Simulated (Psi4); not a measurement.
# SO2 (sulfur dioxide): B3LYP/6-31G(d) (Cartesian functions)

What is the energy change on altering one bond length of SO2 (sulfur dioxide) at B3LYP/6-31G* (Cartesian functions)? 

The results are computed with Psi4 1.11.

9 further runs of the same task are left out: 8 that didn't finish, 1 set aside as unsound or not needed.

**Experimental background.**

NIST CCCBDB quotes, for the gas: dipole moment 1.63 D.

The runs below are set against these values where they give the same quantity.

## (1) The molecule

SO2: 3 atoms, total charge 0, spin state singlet. As SMILES, `O=S=O`. The shape is that of a PBE0-D4/def2-TZVP optimisation.

Bond lengths: O1–S2 1.431 Å, S2–O3 1.431 Å. Angles: O1–S2–O3 118.9°.

## (2) Energy and gradient at B3LYP/6-31G(d) (Cartesian functions)

The input, input.json:

```json
{
 "schema_name": "qcschema_input",
 "schema_version": 1,
 "molecule": {
  "schema_name": "qcschema_molecule",
  "schema_version": 2,
  "symbols": ["O", "S", "O"],
  "geometry": [-1.84138693, 1.2205741, -0.86834805, 0.50931899, 0.67535032, 0.35298194, 1.33206795, -1.89592443, 0.51536611],
  "molecular_charge": 0,
  "molecular_multiplicity": 1,
  "fix_symmetry": "c1",
  "fix_com": true,
  "fix_orientation": true
 },
 "driver": "gradient",
 "model": {
  "method": "b3lyp",
  "basis": "6-31G*"
 },
 "keywords": {
  "puream": false,
  "e_convergence": 1e-09,
  "d_convergence": 1e-08,
  "scf_type": "pk",
  "dft_radial_points": 99,
  "dft_spherical_points": 590
 }
}
```

Started as:

```
$ psi4 --qcschema input.json -n 1 --memory 2200MB
```

stdout:

```text
[...]
  Running in c1 symmetry.
[...]
  Nuclear repulsion =  108.393821819493866
[...]
  Multiplicity = 1
[...]
  Nalpha       = 16
  Nbeta        = 16
[...]
    Number of basis functions: 49
[...]
   @RKS iter   1:  -548.34454077498208    2.45110e-01   1.63180e-02 ADIIS/DIIS
[...]
   @RKS iter  10:  -548.58495123750868   -4.96811e-11   7.49071e-09 DIIS
[...]
    Orbital Energies [Eh]
    ---------------------
    Doubly Occupied:
       1A    -89.078993     2A    -19.207343     3A    -19.207338
       4A     -8.120284     5A     -6.084118     6A     -6.083904
       7A     -6.078491     8A     -1.155626     9A     -1.059020
      10A     -0.635909    11A     -0.498750    12A     -0.494601
      13A     -0.492224    14A     -0.371628    15A     -0.357356
      16A     -0.329745
[...]
  @RKS Final Energy:  -548.58495123750868
   => Energetics <=
    Nuclear Repulsion Energy =            108.3938218194938656
    One-Electron Energy =                -970.7529158549708654
    Two-Electron Energy =                 348.3698885321234684
    DFT Exchange-Correlation Energy =     -34.5957457341550594
    Empirical Dispersion Energy =           0.0000000000000000
    VV10 Nonlocal Energy =                  0.0000000000000000
    Total Energy =                       -548.5849512375086761
[...]
 Multipole Moments:
 ------------------------------------------------------------------------------------
     Multipole            Electronic (a.u.)      Nuclear  (a.u.)        Total (a.u.)
 ------------------------------------------------------------------------------------
 L = 1.  Multiply by 2.5417464519 to convert [e a0] to [Debye]
 Dipole X            :         -3.7017305            4.0745520            0.3728215
 Dipole Y            :         -4.9084452            5.4028025            0.4943573
 Dipole Z            :         -2.5654726            2.8238555            0.2583829
 Magnitude           :                                                    0.6709298
[...]
  -Total Gradient:
     Atom            X                  Y                   Z
    ------   -----------------  -----------------  -----------------
       1        0.036947677721    -0.010194005426     0.019015607602
       2       -0.022597773009    -0.029963556730    -0.015661227776
       3       -0.014339092018     0.040171899691    -0.003346886117
[...]
```

The result, in JSON:

```text
{
 "driver": "gradient",
 "model": {
  "method": "b3lyp",
  "basis": "6-31G*"
 },
 "success": true,
 "return_result": [0.03694767772103985, -0.010194005425731095, 0.019015607602257123, -0.02259777300920232, -0.02996355672959944, -0.015661227776360476, -0.014339092017758709, 0.04017189969114254, -0.003346886116849912],
 "properties": {
  "calcinfo_nbasis": 49,
  "calcinfo_nmo": 49,
  "calcinfo_nalpha": 16,
  "calcinfo_nbeta": 16,
  "calcinfo_natom": 3,
  "nuclear_repulsion_energy": 108.39382181949387,
  "return_energy": -548.5849512375087,
  "return_gradient": [0.03694767772103985, -0.010194005425731095, 0.019015607602257123, -0.02259777300920232, -0.02996355672959944, -0.015661227776360476, -0.014339092017758709, 0.04017189969114254, -0.003346886116849912],
  "scf_one_electron_energy": -970.7529158549709,
  "scf_two_electron_energy": 348.36988853212347,
  "scf_xc_energy": -34.59574573415506,
  "scf_dipole_moment": [0.37282154040045423, 0.4943572955262816, 0.2583828987133212],
  "scf_total_energy": -548.5849512375087,
  "scf_total_gradient": [0.03694767772103985, -0.010194005425731095, 0.019015607602257123, -0.02259777300920232, -0.02996355672959944, -0.015661227776360476, -0.014339092017758709, 0.04017189969114254, -0.003346886116849912],
  "scf_iterations": 10
 }
}
```

Run time: 14 s. Hardware: 1 thread of Intel Xeon at 2.50GHz (Skylake/Cascade Lake), shared host; peak memory 0.43 GiB.

## (3) The distorted shape at the same level

The input, calc.in:

```
memory 2200 MB

molecule molecule1 {
  0 1
  O     -2.467113     0.992116    -1.235052
  S      0.269520     0.357380     0.186790
  O      0.704900    -1.003280     0.272720
  symmetry c1
  no_reorient
  no_com
}

set {
  basis 6-31G*
  puream false
  e_convergence 1e-09
  d_convergence 1e-08
  scf_type pk
  dft_radial_points 99
  dft_spherical_points 590
}

e, wfn = gradient('b3lyp', return_wfn=True)
oeprop(wfn, 'LOWDIN_CHARGES', 'MAYER_INDICES', 'WIBERG_LOWDIN_INDICES')
```

Started as:

```
$ psi4 -n 1 calc.in calc.out
```

calc.out:

```text
[...]
  Running in c1 symmetry.
[...]
  Nuclear repulsion =   77.224083547218271
[...]
  Multiplicity = 1
[...]
  Nalpha       = 16
  Nbeta        = 16
[...]
    Number of basis functions: 49
[...]
   @RKS iter   1:  -546.95052863474939    8.49363e-01   2.53213e-02 ADIIS/DIIS
[...]
   @RKS iter  36:  -548.29111351331255   -1.36424e-12   2.01363e-09 DIIS
[...]
    Orbital Energies [Eh]
    ---------------------
    Doubly Occupied:
       1A    -89.055388     2A    -19.279434     3A    -19.185991
       4A     -8.108694     5A     -6.074296     6A     -6.071887
       7A     -6.062384     8A     -1.161600     9A     -0.846143
      10A     -0.705308    11A     -0.501209    12A     -0.497686
      13A     -0.489529    14A     -0.266756    15A     -0.262590
      16A     -0.261500
[...]
  @RKS Final Energy:  -548.29111351331255
   => Energetics <=
    Nuclear Repulsion Energy =             77.2240835472182710
    One-Electron Energy =                -908.8091616817392833
    Two-Electron Energy =                 317.6809546891715854
    DFT Exchange-Correlation Energy =     -34.3869900679631257
    Empirical Dispersion Energy =           0.0000000000000000
    VV10 Nonlocal Energy =                  0.0000000000000000
    Total Energy =                       -548.2911135133125526
[...]
 Multipole Moments:
 ------------------------------------------------------------------------------------
     Multipole            Electronic (a.u.)      Nuclear  (a.u.)        Total (a.u.)
 ------------------------------------------------------------------------------------
 L = 1.  Multiply by 2.5417464519 to convert [e a0] to [Debye]
 Dipole X            :         19.7126969          -18.4916958            1.2210011
 Dipole Y            :        -10.5108366           10.6368299            0.1259933
 Dipole Z            :          9.5805893           -8.9006403            0.6799490
 Magnitude           :                                                    1.4032280
[...]
  -Total Gradient:
     Atom            X                  Y                   Z
    ------   -----------------  -----------------  -----------------
       1       -0.025214121832     0.006617131442    -0.013014591536
       2        0.046689694502    -0.078606021923     0.016710538806
       3       -0.021459035554     0.071984989934    -0.003687362495
[...]
```

Run time: 23 s. Hardware: 1 thread of Intel Xeon at 2.50GHz (Skylake/Cascade Lake), shared host; peak memory 0.4 GiB.

## (4) Summary of results

At B3LYP/6-31G* (Cartesian functions):

| quantity | value |
| --- | --- |
| first shape: total energy | -548.58495 Eh |
| first shape: dipole moment | 1.71 D |
| first shape: HOMO energy | -8.97 eV |
| first shape: LUMO energy | -3.34 eV |
| first shape: HOMO–LUMO gap | 5.64 eV |
| first shape: largest force on an atom | 2.200 eV/Å |
| distorted shape: total energy | -548.29111 Eh |
| distorted shape: dipole moment | 3.57 D |
| distorted shape: HOMO energy | -7.12 eV |
| distorted shape: LUMO energy | -5.86 eV |
| distorted shape: HOMO–LUMO gap | 1.26 eV |
| distorted shape: largest force on an atom | 4.779 eV/Å |
| energy change with the O1–S2 bond stretched from 1.431 to 3.149 Å | 7.996 eV |

**Reading.** One bond (distorted shape) is far stretched, which a spin-restricted single reference describes badly; a broken-symmetry solution may lie lower. With the O1–S2 bond stretched from 1.431 to 3.149 Å the energy rises by 8.00 eV (184 kcal/mol). The first shape isn't relaxed at this level, so the change isn't measured from a minimum. A restricted reference can't describe the breaking bond well at this length. The largest force (first shape) is 2.20 eV/Å: the shape isn't a stationary point for this species at this level. Experiment gives 1.63 D for the dipole moment (NIST CCCBDB), so the computed value is 0.08 D (5 %) too high.
